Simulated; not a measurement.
# Property card for Ga2O3

Ga2O3:
```
Ga2O3
1.0
    6.12775     1.51971     0.00000
   -6.12775     1.51971     0.00000
   -1.38640     0.00000     5.64053
Ga O
4 6
Direct
  0.09046   0.90954   0.79465
  0.90954   0.09046   0.20535
  0.65879   0.34121   0.31432
  0.34121   0.65879   0.68568
  0.16418   0.83582   0.10909
  0.83582   0.16418   0.89091
  0.17336   0.82664   0.56356
  0.82664   0.17336   0.43644
  0.49631   0.50369   0.25627
  0.50369   0.49631   0.74373
```

Space group C2/m (No. 12); conventional cell a = 12.2555 Å, b = 3.0394 Å, c = 5.8084 Å, α = γ = 90.00°, β = 103.81°.

Method: plane-wave PAW r²SCAN. The cell and atoms are relaxed at this level. Other levels are named where they apply.

**Cell and energy**

```yaml
volume_per_atom: 10.51 Å³
density: 5.93 g/cm³
Formation energy from the elements (no fitted shifts): -2.06 eV/atom
```

**Electronic structure**

```yaml
band_gap: 3.02 eV (smallest direct gap 3.05 eV)
valence_band_maximum: on the M2–D line, 19 % of the way from M2 (k = 0.448, 0.458, -0.500 in fractions of the reciprocal vectors)
conduction_band_minimum: at Γ
electron_effective_mass: 0.26 mₑ (isotropic)
Electron effective mass with spin–orbit coupling: 0.26 mₑ (isotropic)
hole_effective_mass: 3.1, 3.7, 4.7 mₑ (principal values)
Hole effective mass with spin–orbit coupling: 3.1, 3.7, 4.7 mₑ (principal values)
HSE06 gap on the r²SCAN cell: 4.18 eV
Gap with spin–orbit coupling: 3.02 eV
```

**Mechanics**

```yaml
Bulk modulus (Birch–Murnaghan fit): 178 GPa
Pressure derivative B′: 3.1
```

**Charges**

```yaml
bader_charges: Ga +1.95 to +2.02, O -1.33 to -1.32 e
```

Measured values beside these (the calculation is for a static lattice, so differences also hold thermal and zero-point effects unless the basis says static lattice):

| quantity | measured | r²SCAN | basis and source |
|---|---|---|---|
| gap (eV) | 4.85 | 3.02 (3.02 with spin–orbit coupling); HSE06 4.18 | ARPES, indirect, as cited; room temperature; as given in Kelsey A. Mengle, Guangsha Shi, Dylan Bayerl et al., Applied Physics Letters (2016), arXiv:1902.02681 |

Symmetry was held in the r²SCAN relaxation. The references are the lowest solids computed at this level, not always the standard phases (solids in place of the gases). Spin–orbit coupling is left out wherever it is not named.

Potentials: the later of the program's two PAW sets.
